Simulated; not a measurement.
# AlBH2 (triplet): one geometry, many settings at scale of all distances = 2.383

Aim: run AlBH2 (triplet) at one geometry under a spread of methods and options, and see what each costs and gives.

Program: an electronic-structure code, Gaussian basis. Level of theory: the settings change from run to run. These are calculated values, not measurements.

14 further runs of the same task are left out: 13 that didn't finish, 1 set aside as unsound or not needed. Runs told in other sessions of the task aren't counted.

## 1. What is computed

The geometry derives from a PBE0/def2-TZVP stationary point (not a proven minimum). All distances are scaled together.

4 atoms, charge 0, spin multiplicity 3.

Atoms are counted from 1 here; the program's logs count them from 0.

No contacts short enough for the rule that draws bonds.

## 2. CASCI(10,7)/STO-3G

in.yaml reads:

```yaml
crystal:
  periodic: [false, false, false]
  atoms:
    - {symbol: B, position_ang: [0.000000, 0.000000, 3.262056]}
    - {symbol: Al, position_ang: [0.000000, 0.000000, -1.642818]}
    - {symbol: H, position_ang: [0.000000, 2.567949, 4.494157]}
    - {symbol: H, position_ang: [0.000000, -2.567949, 4.494157]}
basis:
  gaussian: {orbitals: STO-3G, fitting: {mean_field: def2-universal-jkfit}}
magnetization: {spin_polarized: false, initial_magnetization: 2}
correlation: {active_space: {window: {electrons: 10, orbitals: 7}, fixed_orbitals: true, states: [{multiplicity: 3, weights: [0.5, 1, 1]}], root: 0}}
```

Run with:

```
dft run in.yaml --threads 1 --pin off --events-out ev --progress --plain --max-ram 2393MiB
```

The log of the run, shortened:

```text
Functional definition: HF
  name "HF"
  cite "Fock, Z. Phys. 61, 126 (1930) doi:10.1007/BF01340294"
  parent pbe
[...]
239 factors; integrals over basis functions are off by at most 7.8e-3 eV
[...]
mean field -7178.19642119 eV, -263.7938529224 hartree, gradient 2.1e-6 eV, S^2 2.000000; 34 other end points of the search recorded, 0 dependent functions left out
reference -7178.19642119 eV, -263.7938529224 hartree; 11, 9 occupied and 5, 7 virtual orbitals, 239 factors
state -7181.40374035 eV, -263.9117197274 hartree
state -7181.39371268 eV, -263.9113512176 hartree
state -7181.26802238 eV, -263.9067321842 hartree
Total energy: -7181.40374035 eV, -263.9117197274 hartree
```

Run time: 1.3 s. Hardware: 1 thread of Arm Neoverse V1, shared host.

From the report: 180 determinants; active occupations (of the averaged states) 2.00, 2.00, 2.00, 1.02, 1.00, 1.00, 0.98.

## 3. CCSD/6-31G

in.yaml reads:

```yaml
crystal:
  periodic: [false, false, false]
  atoms:
    - {symbol: B, position_ang: [0.000000, 0.000000, 3.262056]}
    - {symbol: Al, position_ang: [0.000000, 0.000000, -1.642818]}
    - {symbol: H, position_ang: [0.000000, 2.567949, 4.494157]}
    - {symbol: H, position_ang: [0.000000, -2.567949, 4.494157]}
basis:
  gaussian: {orbitals: 6-31G}
magnetization: {spin_polarized: false, initial_magnetization: 2}
hamiltonian: {xc: {name: B3LYP}}
correlation: {method: ccsd, electrons: outside_noble_gas}
scf: {lower_state_search: full}
```

The command is unchanged.

The log of the run, shortened:

```text
Functional definition: B3LYP
  name "B3LYP"
  cite "Stephens, Devlin, Chabalowski & Frisch, J. Phys. Chem. 98, 11623 (1994) doi:10.1021/j100096a001"
  cite "Becke, Phys. Rev. A 38, 3098 (1988) doi:10.1103/PhysRevA.38.3098"
  cite "Lee, Yang & Parr, Phys. Rev. B 37, 785 (1988) doi:10.1103/PhysRevB.37.785"
  cite "Vosko, Wilk & Nusair, Can. J. Phys. 58, 1200 (1980) doi:10.1139/p80-159"
[...]
328 factors; integrals over basis functions are off by at most 3.0e-4 eV
[...]
mean field -7293.28285617 eV, -268.0232013994 hartree, gradient 3.0e-7 eV, S^2 2.000000; 28 other end points of the search recorded, 0 dependent functions left out
unrestricted determinant -7275.62826954 eV, -267.3744073075 hartree, S^2 2.8971
6 core orbitals not correlated: weight in the atoms' cores, before any rotation towards them, 1.000 or more for the frozen orbitals, at most 0.000 for the correlated occupied ones
reference -7272.80241655 eV, -267.2705591258 hartree; 5, 3 occupied and 15, 17 virtual orbitals, 328 factors
second order -2.73850530 eV of doubles, -0.53020566 eV of singles
cycle   1  -3.56997700 eV  change   -7.8e-1 eV  update   1.6e-1
[...]
cycle  41  -4.88658193 eV  change   -1.7e-6 eV  update   6.5e-6
WARN: these amplitudes may be one of several solutions (largest doubles amplitude 0.33, level shift 1.84 eV)
Total energy: -7277.68899848 eV, -267.4501376994 hartree
```

It took 18 s on 1 thread of Arm Neoverse V1, shared host.

From the report: correlation -4.8866 eV; T1 0.099; largest double amplitude 0.33. The orbitals are Kohn-Sham ones, so correlation energy and T1 don't compare with those on Hartree-Fock orbitals. The report flags that the cluster equations may have other roots.

## 4. CASSCF(2,9)/6-31G

in.yaml, as its differences from that of step 3:

```diff
@@ -8,6 +8,5 @@
 basis:
-  gaussian: {orbitals: 6-31G}
+  gaussian: {orbitals: 6-31G, fitting: {mean_field: def2-universal-jkfit}, point_charges: [{charge: -0.50, position_ang: [2.848, -0.554, 0.765]}]}
 magnetization: {spin_polarized: false, initial_magnetization: 2}
-hamiltonian: {xc: {name: B3LYP}}
-correlation: {method: ccsd, electrons: outside_noble_gas}
+correlation: {active_space: {window: {electrons: 2, orbitals: 9}}}
 scf: {lower_state_search: full}
```

The command is unchanged.

The log of the run, shortened:

```text
Functional definition: HF
  name "HF"
  cite "Fock, Z. Phys. 61, 126 (1930) doi:10.1007/BF01340294"
  parent pbe
[...]
239 factors; integrals over basis functions are off by at most 1.8e-1 eV
[...]
mean field -7273.90343695 eV, -267.3110208791 hartree, gradient 6.2e-6 eV, S^2 2.000000; 16 other end points of the search recorded, 0 dependent functions left out
reference -7273.90343695 eV, -267.3110208791 hartree; 11, 9 occupied and 15, 17 virtual orbitals, 239 factors
state -7273.90356703 eV, -267.3110256593 hartree
Total energy: -7273.90356703 eV, -267.3110256593 hartree
```

Run time: 6 s. Hardware: 1 thread of Arm Neoverse V1, shared host.

From the report: 81 determinants; active occupations 1.00, 1.00, 0.00, 0.00, 0.00, 0.00, 0.00, 0.00, 0.00.

## 5. CASSCF(4,4)/6-31G

in.yaml reads:

```yaml
crystal:
  periodic: [false, false, false]
  atoms:
    - {symbol: B, position_ang: [0.000000, 0.000000, 3.262056]}
    - {symbol: Al, position_ang: [0.000000, 0.000000, -1.642818]}
    - {symbol: H, position_ang: [0.000000, 2.567949, 4.494157]}
    - {symbol: H, position_ang: [0.000000, -2.567949, 4.494157]}
basis:
  gaussian: {orbitals: 6-31G}
magnetization: {spin_polarized: false, initial_magnetization: 2}
hamiltonian: {pseudopotentials: {relativity: scalar}}
correlation: {active_space: {window: {electrons: 4, orbitals: 4}}}
accuracy: high
scf: {lower_state_search: light}
```

Same command.

The log of the run, shortened:

```text
Functional definition: HF
  name "HF"
  cite "Fock, Z. Phys. 61, 126 (1930) doi:10.1007/BF01340294"
  parent pbe
[...]
547 factors; integrals over basis functions are off by at most 2.5e-8 eV
[...]
mean field -7284.53778181 eV, -267.7018258445 hartree, gradient 9.5e-8 eV, S^2 2.000000; 22 other end points of the search recorded, 0 dependent functions left out
reference -7284.53778181 eV, -267.7018258445 hartree; 11, 9 occupied and 15, 17 virtual orbitals, 547 factors
state -7286.78335735 eV, -267.7843492234 hartree
Total energy: -7286.78335735 eV, -267.7843492234 hartree
Relativity: scalar
```

It took 6 s on 1 thread of Arm Neoverse V1, shared host.

From the report: 36 determinants; active occupations 1.49, 1.00, 1.00, 0.51.

## 6. CISD/x2c-TZVPPall

in.yaml, as its differences from that of step 5:

```diff
@@ -8,7 +8,5 @@
 basis:
-  gaussian: {orbitals: 6-31G}
+  gaussian: {orbitals: x2c-TZVPPall}
 magnetization: {spin_polarized: false, initial_magnetization: 2}
-hamiltonian: {pseudopotentials: {relativity: scalar}}
-correlation: {active_space: {window: {electrons: 4, orbitals: 4}}}
-accuracy: high
+correlation: {active_space: {ras: {orbitals: [3, 2, 90], electrons: 8, max_holes: 2, max_particles: 2}, fixed_orbitals: true}}
 scf: {lower_state_search: light}
```

Same command.

The log of the run, shortened:

```text
Functional definition: HF
  name "HF"
  cite "Fock, Z. Phys. 61, 126 (1930) doi:10.1007/BF01340294"
  parent pbe
[...]
568 factors; integrals over basis functions are off by at most 9.1e-4 eV
[...]
mean field -7286.62201043 eV, -267.7784198335 hartree, gradient 1.4e-6 eV, S^2 2.000000; 23 other end points of the search recorded, 0 dependent functions left out
reference -7286.62201043 eV, -267.7784198335 hartree; 11, 9 occupied and 90, 92 virtual orbitals, 568 factors
state -7291.15338441 eV, -267.9449447558 hartree
Total energy: -7291.15338441 eV, -267.9449447558 hartree
Relativity: scalar
```

Wall time 30 s (1 thread of Arm Neoverse V1, shared host); peak memory 0.54 GiB.

From the report: 366,677 determinants.

## 7. MP2 on ROHF/6-31G

in.yaml reads:

```yaml
crystal:
  periodic: [false, false, false]
  atoms:
    - {symbol: B, position_ang: [0.000000, 0.000000, 3.262056]}
    - {symbol: Al, position_ang: [0.000000, 0.000000, -1.642818]}
    - {symbol: H, position_ang: [0.000000, 2.567949, 4.494157]}
    - {symbol: H, position_ang: [0.000000, -2.567949, 4.494157]}
basis:
  gaussian: {orbitals: 6-31G}
magnetization: {spin_polarized: false, initial_magnetization: 2}
correlation: {method: mp2, electrons: outside_noble_gas}
scf: {lower_state_search: full}
```

The command is unchanged.

The log of the run, shortened:

```text
Functional definition: HF
  name "HF"
  cite "Fock, Z. Phys. 61, 126 (1930) doi:10.1007/BF01340294"
  parent pbe
[...]
328 factors; integrals over basis functions are off by at most 3.0e-4 eV
[...]
mean field -7273.56259479 eV, -267.2984951607 hartree, gradient 4.8e-7 eV, S^2 2.000000; 27 other end points of the search recorded, 0 dependent functions left out
[...]
unrestricted determinant -7275.62826954 eV, -267.3744073075 hartree, S^2 2.8971
6 core orbitals not correlated: weight in the atoms' cores, before any rotation towards them, 1.000 or more for the frozen orbitals, at most 0.000 for the correlated occupied ones
reference -7273.56259479 eV, -267.2984951607 hartree; 5, 3 occupied and 15, 17 virtual orbitals, 328 factors
second order -2.26920522 eV of doubles, -0.00292891 eV of singles
Total energy: -7275.83472891 eV, -267.3819945495 hartree
```

It took 1.1 s on 1 thread of Arm Neoverse V1, shared host.

## 8. MRCISD+Q(relaxed)(6,4)/6-31G

in.yaml, as its differences from that of step 7:

```diff
@@ -10,3 +10,3 @@
 magnetization: {spin_polarized: false, initial_magnetization: 2}
-correlation: {method: mp2, electrons: outside_noble_gas}
-scf: {lower_state_search: full}
+correlation: {method: fic_mrcisd_q_relaxed, electrons: valence, active_space: {window: {electrons: 6, orbitals: 4}}}
+scf: {lower_state_search: off}
```

The command is unchanged.

The log of the run, shortened:

```text
Functional definition: HF
  name "HF"
  cite "Fock, Z. Phys. 61, 126 (1930) doi:10.1007/BF01340294"
  parent pbe
[...]
328 factors; integrals over basis functions are off by at most 3.0e-4 eV
[...]
mean field -7273.56259479 eV, -267.2984951607 hartree, gradient 8.5e-6 eV, S^2 2.000000; 0 other end points of the search recorded, 0 dependent functions left out
reference -7273.56259479 eV, -267.2984951607 hartree; 11, 9 occupied and 15, 17 virtual orbitals, 328 factors
state -7273.56262819 eV, -267.2984963883 hartree
contracted CI cycle   1: correlation -0.00000000 eV, -0.0000000000 hartree, residual 8.30e0 eV
contracted CI cycle   2: correlation -3.01691507 eV, -0.1108695838 hartree, residual 3.43e0 eV
contracted CI cycle   3: correlation -3.51512050 eV, -0.1291782956 hartree, residual 1.48e0 eV
contracted CI cycle   4: correlation -3.59794253 eV, -0.1322219491 hartree, residual 5.97e-1 eV
[...]
contracted CI cycle  11: correlation -3.61376690 eV, -0.1328034841 hartree, residual 7.74e-3 eV
contracted CI cycle  12: correlation -3.61376952 eV, -0.1328035804 hartree, residual 4.13e-3 eV
contracted CI cycle  13: correlation -3.61377048 eV, -0.1328036158 hartree, residual 2.63e-3 eV
contracted CI cycle  14: correlation -3.61377085 eV, -0.1328036293 hartree, residual 2.05e-3 eV
contracted CI cycle  15: correlation -3.61377110 eV, -0.1328036383 hartree, residual 1.38e-3 eV
contracted CI cycle  16: correlation -3.61377117 eV, -0.1328036409 hartree, residual 6.58e-4 eV
contracted CI cycle  17: correlation -3.61377118 eV, -0.1328036414 hartree, residual 2.22e-4 eV
state -7273.56262819 eV, -267.2984963883 hartree; corrected -7278.32342936 eV, -267.4734526040 hartree
WARN: 2 active orbitals are nearly empty or full. The corrections depend on them more than the energy does, and are more stable in an active space without them
Total energy: -7278.32342936 eV, -267.4734526040 hartree
Checks for a lower state left out: stability, starts, cluster_reference, orbital_swaps, neighbouring_geometries, increment
```

Run time: 0.51 s. Hardware: 1 thread of Arm Neoverse V1, shared host.

From the report: 16 determinants; active occupations 2.00, 2.00, 1.00, 1.00. The report marks this result as in doubt.

## 9. MP2 on ROHF/STO-3G

in.yaml, as its differences from that of step 8:

```diff
@@ -8,5 +8,4 @@
 basis:
-  gaussian: {orbitals: 6-31G}
+  gaussian: {orbitals: STO-3G}
 magnetization: {spin_polarized: false, initial_magnetization: 2}
-correlation: {method: fic_mrcisd_q_relaxed, electrons: valence, active_space: {window: {electrons: 6, orbitals: 4}}}
-scf: {lower_state_search: off}
+correlation: {method: mp2, electrons: outside_noble_gas}
```

Same command.

The log of the run, shortened:

```text
Functional definition: HF
  name "HF"
  cite "Fock, Z. Phys. 61, 126 (1930) doi:10.1007/BF01340294"
  parent pbe
[...]
171 factors; integrals over basis functions are off by at most 4.1e-5 eV
[...]
mean field -7178.18131730 eV, -263.7932978647 hartree, gradient 2.5e-6 eV, S^2 2.000000; 34 other end points of the search recorded, 0 dependent functions left out
[...]
unrestricted determinant -7182.19957715 eV, -263.9409661906 hartree, S^2 3.0048
6 core orbitals not correlated: weight in the atoms' cores, before any rotation towards them, 1.000 or more for the frozen orbitals, at most 0.000 for the correlated occupied ones
reference -7178.18131730 eV, -263.7932978647 hartree; 5, 3 occupied and 5, 7 virtual orbitals, 171 factors
second order -3.68299548 eV of doubles, -0.00325836 eV of singles
WARN: the method's energy lies above the unrestricted determinant's, so it is not that of the lowest state
Total energy: -7181.86757114 eV, -263.9287651947 hartree
```

Wall time 1.1 s (1 thread of Arm Neoverse V1, shared host).

The report marks this result as in doubt.

## 10. HF (ROHF)/6-31G

in.yaml, as its differences from that of step 9:

```diff
@@ -8,4 +8,7 @@
 basis:
-  gaussian: {orbitals: STO-3G}
+  gaussian: {orbitals: 6-31G}
 magnetization: {spin_polarized: false, initial_magnetization: 2}
-correlation: {method: mp2, electrons: outside_noble_gas}
+hamiltonian: {xc: hf}
+accuracy: high
+scf: {lower_state_search: off}
+output: {orbitals: {seedname: orbitals}}
```

The command is unchanged.

The log of the run, shortened:

```text
Functional definition: HF
  name "HF"
  cite "Fock, Z. Phys. 61, 126 (1930) doi:10.1007/BF01340294"
  parent pbe
[...]
547 factors; integrals over basis functions are off by at most 4.2e-9 eV
[...]
mean field -7273.56259275 eV, -267.2984950859 hartree, gradient 9.4e-8 eV, S^2 2.000000; 0 other end points of the search recorded, 0 dependent functions left out
reference -7273.56259275 eV, -267.2984950859 hartree; 11, 9 occupied and 15, 17 virtual orbitals, 547 factors
Total energy: -7273.56259275 eV, -267.2984950859 hartree
Checks for a lower state left out: stability, starts, cluster_reference, orbital_swaps, neighbouring_geometries, increment
```

Run time: 0.3 s. Hardware: 1 thread of Arm Neoverse V1, shared host.

## 11. The runs in one table

Where basis and cores are those of an earlier FCI/6-31G run (-7277.9198 eV), and the records show the same count of frozen orbitals and kind of state, the miss against it is given; a blank cell means that this couldn't be shown. † marks a result that the program doubts.

```csv
level,correlated,functions,energy (eV),from FCI (meV),time
"CASCI(10,7)/STO-3G (lowest root of an average)",,16,-7181.4037,,1.3 s
CCSD/6-31G (on B3LYP orbitals) †,outside noble gas,26,-7277.6890,230.8,18 s
"CASSCF(2,9)/6-31G (beside a point charge)",,26,-7273.9036,,6 s
"CASSCF(4,4)/6-31G (relativity set)",,26,-7286.7834,,6 s
CISD/x2c-TZVPPall,outside noble gas,101,-7291.1534,,30 s
MP2 on ROHF/6-31G,outside noble gas,26,-7275.8347,2085.1,1.1 s
"MRCISD+Q(relaxed)(6,4)/6-31G †",valence,26,-7278.3234,,0.51 s
MP2 on ROHF/STO-3G †,outside noble gas,16,-7181.8676,,1.1 s
HF (ROHF)/6-31G,,26,-7273.5626,4357.2,0.3 s
```

## 12. What came out

| quantity | value |
| --- | --- |
| runs | 9 |
| quickest | HF (ROHF)/6-31G, 0.3 s |
| slowest | CISD/x2c-TZVPPall, 30 s |

In words: Total energies in different bases, with other cores or another treatment of relativity can't be set against each other. CISD/x2c-TZVPPall took 98 times as long as HF (ROHF)/6-31G; the jobs differ in more than the method. Among the correlated runs with a miss given, it spans +231 to +2085 meV. Hartree-Fock, CASSCF and CASCI lack dynamic correlation by design. Cores frozen from Kohn-Sham orbitals shift the total energy.
